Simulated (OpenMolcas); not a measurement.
# S2O (Disulfur monoxide): HF/ANO-L-VTZP

Aim: the energy of S2O (Disulfur monoxide). 

Program for the calculation: OpenMolcas 26.06.

8 further runs of the same task are left out: 8 set aside as unsound or not needed.

**Experimental background.**

NIST CCCBDB quotes, for the gas: dipole moment 1.47 D.

The results are compared with them further down.

## (1) Starting point

S2O: 3 atoms, total charge 0, spin state singlet. SMILES: `O=S=S`. The coordinates come from a PBE0-D4/def2-TZVP relaxation.

Bond lengths: O1–S2 1.453 Å, S2–S3 1.880 Å. Angles: O1–S2–S3 117.8°.

## (2) The energy at HF/ANO-L-VTZP

Input file job.input:

```
* OS2 Hartree-Fock

&GATEWAY
  COORD
  3
  bohr
  O      0.85345701     2.27526805     0.93195623
  S      0.99989189    -0.38835762     0.28145581
  S     -1.85333000    -1.88691043    -1.21341204
  BASIS = ANO-L-VTZP
  GROUP = NoSym

&SEWARD

&SCF
  THRESHOLDS = 1e-07 0.0001 0.0001 0.001
  PRORBITALS = 1 1
```

Launch:

```sh
export MOLCAS_MEM=1860
pymolcas job.input > job.log
```

Standard output:

```text
--- Start Module: gateway ---

                                              &GATEWAY

                       available to each process: 1.9 GB of memory, 1 thread

++    Symmetry information:
      ---------------------

                    Character Table for C1

                             E
                    a        1  x, y, xy, Rz, z, xz, Ry, yz, Rx, I
--

++    Basis set information:
      ----------------------

      Basis set label: O.ANO-L...4S3P2D1F.

      Electronic valence basis set:
      ------------------
      Associated Effective Charge   8.000000 au
      Associated Actual Charge      8.000000 au
      Nuclear Model: Point charge

      Shell  nPrim  nBasis  Cartesian Spherical Contaminant
         s      14       4        X
         p       9       3        X
         d       4       2                 X
         f       3       1                 X

      Basis set label: S.ANO-L...5S4P2D1F.

      Electronic valence basis set:
      ------------------
      Associated Effective Charge  16.000000 au
      Associated Actual Charge     16.000000 au
      Nuclear Model: Point charge

      Shell  nPrim  nBasis  Cartesian Spherical Contaminant
         s      17       5        X
         p      12       4        X
         d       5       2                 X
         f       4       1                 X
--

++    Molecular structure info:
      -------------------------

                    ************************************************
                    **** Cartesian Coordinates / bohr, angstrom ****
                    ************************************************

     Center  Label                x              y              z                     x              y              z
        1      O1               0.853457       2.275268       0.931956              0.451630       1.204020       0.493170
        2      S2               0.999892      -0.388358       0.281456              0.529120      -0.205510       0.148940
        3      S3              -1.853330      -1.886910      -1.213412             -0.980740      -0.998510      -0.642110

                    ***************************************
                    *    InterNuclear Distances / bohr    *
                    ***************************************

               1 O1            2 S2            3 S3
    1 O1       0.000000
    2 S2       2.745814        0.000000
    3 S3       5.408607        3.552628        0.000000

                    *******************************************
                    *    InterNuclear Distances / angstrom    *
                    *******************************************

               1 O1            2 S2            3 S3
    1 O1       0.000000
    2 S2       1.453022        0.000000
    3 S3       2.862112        1.879970        0.000000
--

            Nuclear Potential Energy            142.34172425 au

--- Stop Module: gateway /rc=_RC_ALL_IS_WELL_ ---

--- Start Module: seward ---

                                              &SEWARD

                       available to each process: 1.9 GB of memory, 1 thread

               SEWARD will generate:
                  Multipole Moment integrals up to order  2
                  Kinetic Energy integrals
                  Nuclear Attraction integrals (point charge)
                  One-Electron Hamiltonian integrals
                  Velocity integrals
                  Orbital angular momentum around ( -0.1706  -0.4548  -0.1863 )
                  Velocity quadrupole around ( -0.1706  -0.4548  -0.1863 )
                  Two-Electron Repulsion integrals

                   Integrals are discarded if absolute value <: 1.00E-14
                   Integral cutoff threshold is set to       <: 1.00E-16

            Nuclear Potential Energy            142.34172425 au

      Basis set specifications :
      Symmetry species         a
      Basis functions           98

--- Stop Module: seward /rc=_RC_ALL_IS_WELL_ ---
--- Module seward spent 8 seconds ---

--- Start Module: scf ---

                                                &SCF

                       available to each process: 1.9 GB of memory, 1 thread

++    Input section:
      --------------

      Header of the integral files:

      Cartesian coordinates in angstrom:
      -----------------------------------------------------
      No.  Label        X            Y            Z
      -----------------------------------------------------
       1   O1         0.45163000   1.20402000   0.49317000
       2   S2         0.52912000  -0.20551000   0.14894000
       3   S3        -0.98074000  -0.99851000  -0.64211000
      -----------------------------------------------------
      Nuclear repulsion energy =  142.34172425
--

++    Orbital specifications:
      -----------------------

      Symmetry species               1
                                     a
      Frozen orbitals                0
      Occupied orbitals             20
      Secondary orbitals            78
      Deleted orbitals               0
      Total number of orbitals      98
      Number of basis functions     98
--

      Molecular charge                           0.000

++    Optimization specifications:
      ----------------------------

      SCF Algorithm: Conventional
      Minimized density differences are used
      Number of density matrices in core                 5
      Maximum number of NDDO SCF iterations            400
      Maximum number of HF SCF iterations              400
      Threshold for SCF energy change             1.00E-07
      Threshold for density matrix                1.00E-04
      Threshold for Fock matrix                   1.00E-04
      Threshold for linear dependence             1.00E-09
      Threshold at which DIIS is turned on        1.50E-01
      Maximum depth in the DIIS procedure                5
      Maximum depth in the BFGS Hessian update          30
      Threshold at which QNR/C2DIIS is turned on  7.50E-02
      Threshold for Norm(delta) (QNR/C2DIIS)      1.00E-03
      All orbitals punched on: SCFORB
--

      Input vectors read from INPORB
      Orbital file label: *Guess orbitals

++ Convergence information
                                   SCF        iterations: Energy and convergence statistics

Iter     Tot. SCF        One-elec.       Two-elec.     Energy      Max Dij or  Max Fij      DNorm      TNorm      AccCon     Time
         Energy          Energy          Energy        Change      Delta Norm                                                in Sec.
   1  -869.209503742 -1479.433618670   467.882390682   0.00E+00    4.92E-01*   1.74E-01*    9.33E+00   1.72E+02   None         0.
   2  -869.434937541 -1487.641509231   475.864847445  -2.25E-01*   2.70E-01*   1.22E-01*    3.36E+00   1.73E+02   EDIIS        0.
   3  -869.883925491 -1485.139466220   472.913816483  -4.49E-01*   3.12E-01*   6.21E-02*    1.17E+00   1.73E+02   EDIIS        0.
   4  -869.878216597 -1484.546476134   472.326535291   5.71E-03*   2.14E-02*   3.80E-02*    5.21E-01   1.73E+02   EDIIS        0.
   5  -869.948868387 -1484.807435851   472.516843219  -7.07E-02*   1.20E-02*   3.36E-03*    1.03E-01   1.73E+02   c2DIIS       0.
   6  -869.949281639 -1484.791077819   472.500071934  -4.13E-04*   5.71E-03*   1.22E-03*    3.25E-02   1.73E+02   QNRc2DIIS    0.
   7  -869.949347727 -1484.795542143   472.504470170  -6.61E-05*   5.44E-03*   8.51E-04*    9.54E-03   1.73E+02   QNRc2DIIS    0.
   8  -869.949367002 -1484.779639962   472.488548715  -1.93E-05*   8.57E-04    2.22E-04*    5.91E-03   1.73E+02   QNRc2DIIS    0.
   9  -869.949369010 -1484.785485108   472.494391853  -2.01E-06*   8.02E-04    1.05E-04*    1.09E-03   1.73E+02   QNRc2DIIS    0.
  10  -869.949369409 -1484.787035719   472.495942064  -3.99E-07*   3.11E-04    1.19E-04*    5.03E-04   1.73E+02   QNRc2DIIS    0.
  11  -869.949369568 -1484.785503463   472.494409649  -1.60E-07*   1.23E-04    2.40E-05     2.70E-04   1.73E+02   QNRc2DIIS    0.
  12  -869.949369583 -1484.785927102   472.494833273  -1.45E-08    1.26E-04    1.01E-05     2.15E-04   1.73E+02   QNRc2DIIS    0.

       Convergence after  12 Iterations
--

 *****************************************************************************************************************************
 *                                             SCF/KS-DFT Program, Final results                                             *
 *                                                       Final Results                                                       *
 *****************************************************************************************************************************

::    Total SCF energy                               -869.9493695829
      One-electron energy                           -1484.7859271017
      Two-electron energy                             472.4948332732
      Nuclear repulsion energy                        142.3417242457
      Kinetic energy (interpolated)                   869.7117187401
      Virial theorem                                    1.0002732524
      Total spin, S(S+1)                                0.0000000000
      Total spin, S                                     0.0000000000
      Max non-diagonal density matrix element           0.0001915356
      Max non-diagonal Fock matrix element              0.0000284213

      All orbitals with orbital energies smaller than  E(LUMO)+0.5 are printed

++    Molecular orbitals:
      -------------------

      Title: SCF orbitals

      Molecular orbitals for symmetry species 1: a

          Orbital            1         2         3         4         5         6         7         8         9        10
          Energy          -92.1499  -91.9990  -20.6096   -9.1345   -9.0019   -6.8155   -6.8150   -6.8133   -6.6825   -6.6815
          Occ. No.          2.0000    2.0000    2.0000    2.0000    2.0000    2.0000    2.0000    2.0000    2.0000    2.0000

          Orbital           11        12        13        14        15        16        17        18        19        20
          Energy           -6.6800   -1.4360   -1.0856   -0.8159   -0.6405   -0.6366   -0.6122   -0.4598   -0.4214   -0.4073
          Occ. No.          2.0000    2.0000    2.0000    2.0000    2.0000    2.0000    2.0000    2.0000    2.0000    2.0000

          Orbital           21        22        23        24        25        26        27        28        29        30
          Energy           -0.0269    0.1026    0.1104    0.1318    0.1518    0.1713    0.2028    0.2178    0.2569    0.2625
          Occ. No.          0.0000    0.0000    0.0000    0.0000    0.0000    0.0000    0.0000    0.0000    0.0000    0.0000

          Orbital           31        32        33        34        35        36        37
          Energy            0.2719    0.3185    0.3297    0.3786    0.3975    0.4275    0.4546
          Occ. No.          0.0000    0.0000    0.0000    0.0000    0.0000    0.0000    0.0000

--

++    Molecular charges:
      ------------------

      Mulliken charges per centre and basis function type
      ---------------------------------------------------

                O1      S2      S3
      1s       2.0002  2.0000  2.0000
      2s       1.8258  2.0022  2.0011
      2px      1.7706  1.9997  2.0001
      2pz      1.5098  2.0000  2.0000
      2py      1.3337  1.9998  2.0001
      3s       0.0243  1.6703  1.8303
      3px     -0.0102  1.1569  1.2781
      3pz     -0.0070  0.9024  1.2424
      3py      0.0007  0.7534  1.6399
      4s       0.0028  0.0313  0.0158
      3d2+     0.0127  0.1295  0.0180
      3d1+     0.0010  0.0534  0.0306
      3d0      0.0050  0.0822  0.0194
      3d1-     0.0159  0.1548  0.0102
      3d2-     0.0122  0.1848  0.0294
      4px      0.0018  0.0170  0.0072
      4pz      0.0019  0.0067 -0.0014
      4py      0.0056  0.0770  0.0001
      5s       0.0000 -0.0027 -0.0008
      4d2+     0.0006  0.0225  0.0020
      4d1+     0.0002  0.0044  0.0018
      4d0      0.0004  0.0074  0.0010
      4d1-     0.0033  0.0048 -0.0000
      4d2-     0.0027  0.0050 -0.0014
      5px      0.0000 -0.0003  0.0015
      5pz      0.0000  0.0001  0.0016
      5py      0.0000 -0.0030  0.0009
      4f3+     0.0012  0.0270  0.0030
      4f2+     0.0009  0.0146  0.0021
      4f1+     0.0000  0.0054  0.0034
      4f0      0.0003  0.0044  0.0008
      4f1-     0.0007  0.0081  0.0010
      4f2-     0.0002  0.0061  0.0029
      4f3-     0.0008  0.0125  0.0034
      Total    8.5184 15.3374 16.1442

      N-E     -0.5184  0.6626 -0.1442

      Total electronic charge=   40.000000

      Total            charge=   -0.000000
--

++    Static properties:
      ------------------

      LoProp Charges per center

                   O1       S2       S3
      Nuclear      8.0000  16.0000  16.0000
      Electronic  -8.7665 -14.9615 -16.2720

      Total       -0.7665   1.0385  -0.2720
--

++    Natural Bond Order analysis
      ---------------------------
      Based on LoProp computed density
      -------------------------------------------------------------------------------------
      Atom A       Atom B       Bond Order
      -------------------------------------------------------------------------------------
      NBO located      0.999 non-bonded electrons on atom O1
      NBO located      1.011 non-bonded electrons on atom O1
      NBO located      0.996 non-bonded electrons on atom S2
      NBO located      1.001 non-bonded electrons on atom S2
      NBO located      1.000 non-bonded electrons on atom S2
      NBO located      0.998 non-bonded electrons on atom S2
      NBO located      1.000 non-bonded electrons on atom S2
      NBO located      0.998 non-bonded electrons on atom S3
      NBO located      0.999 non-bonded electrons on atom S3
      NBO located      1.000 non-bonded electrons on atom S3
      NBO located      1.000 non-bonded electrons on atom S3
      NBO located      1.000 non-bonded electrons on atom S3
      The remaining    9.159 electrons are to be considered as diffuse
--

++    Molecular properties:
      ---------------------

      Charge (e):
                      =   -0.0000
      Dipole Moment (debye):
      Origin of the operator (angstrom)=   -0.0903   -0.2406   -0.0986
                   X=  4.6712E-01               Y= -1.7227E+00               Z= -2.7749E-01           Total=  1.8063E+00
      Quadrupole Moment (debye*angstrom):
      Origin of the operator (angstrom)=   -0.0903   -0.2406   -0.0986
                  XX= -2.9823E+01              XY= -7.0729E-02              XZ= -2.0668E-01              YY= -3.5214E+01
                  YZ= -1.5875E+00              ZZ= -2.9835E+01
      In traceless form (debye*angstrom)
                  XX=  2.7018E+00              XY= -1.0609E-01              XZ= -3.1003E-01              YY= -5.3854E+00
                  YZ= -2.3813E+00              ZZ=  2.6837E+00
--

--- Stop Module: scf /rc=_RC_ALL_IS_WELL_ ---
--- Module scf spent 4 seconds ---

.##################.
.# Happy landing! #.
.##################.

    Timing: Wall=12.57 User=11.01 System=1.49
```

Run time: 13 s. Hardware: 1 thread of Arm Neoverse V2, shared host; peak memory 0.54 GiB.

## (3) Outcome

Level: HF/ANO-L-VTZP.

| quantity | value |
| --- | --- |
| total energy | -869.94937 Eh |
| dipole moment | 1.81 D |
| HOMO energy | -11.08 eV |
| LUMO energy | -0.73 eV |
| HOMO–LUMO gap | 10.35 eV |

What this shows: Mulliken charges run from -0.52 on O1 to +0.66 on S2; they depend strongly on the basis. The measured dipole moment is 1.47 D (NIST CCCBDB); the computed value is 0.34 D (23 %) too high.
